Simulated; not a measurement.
Q: Bi2Te3 in space group R-3m (No. 166; Bi on 6c, Te on 3a, Te on 6c) is relaxed with DFT-r²SCAN+D4 with PAW potentials. What lattice parameters of the conventional cell result?

A: a = 4.401 Å, c = 31.598 Å.

Q: Give the free coordinates with the occupied sites.

A: In one choice of origin and axes:

```csv
atom,site,symmetry,x,y,z
Bi,6c,3m,0.0000,0.0000,0.3980
Te,3a,-3m,0.0000,0.0000,0.0000
Te,6c,3m,0.0000,0.0000,0.2146
```

Q: Is it a metal or does it have a gap at this level?

A: A gap of 0.74 eV, direct.

Measured, for comparison: a (Å) 4.386 [temperature not stated; as given in Xin Luo, Michael B. Sullivan, Su Ying Quek, Physical Review B (2012), arXiv:1308.1523] against 4.401; c (Å) 30.497 [temperature not stated; as given in Xin Luo, Michael B. Sullivan, Su Ying Quek, Physical Review B (2012), arXiv:1308.1523] against 31.598. The calculation is for a static lattice.

The r²SCAN+D4 relaxation kept the symmetry of its start. Spin–orbit coupling is left out wherever it is not named.

Potentials: the later of the program's two PAW sets.
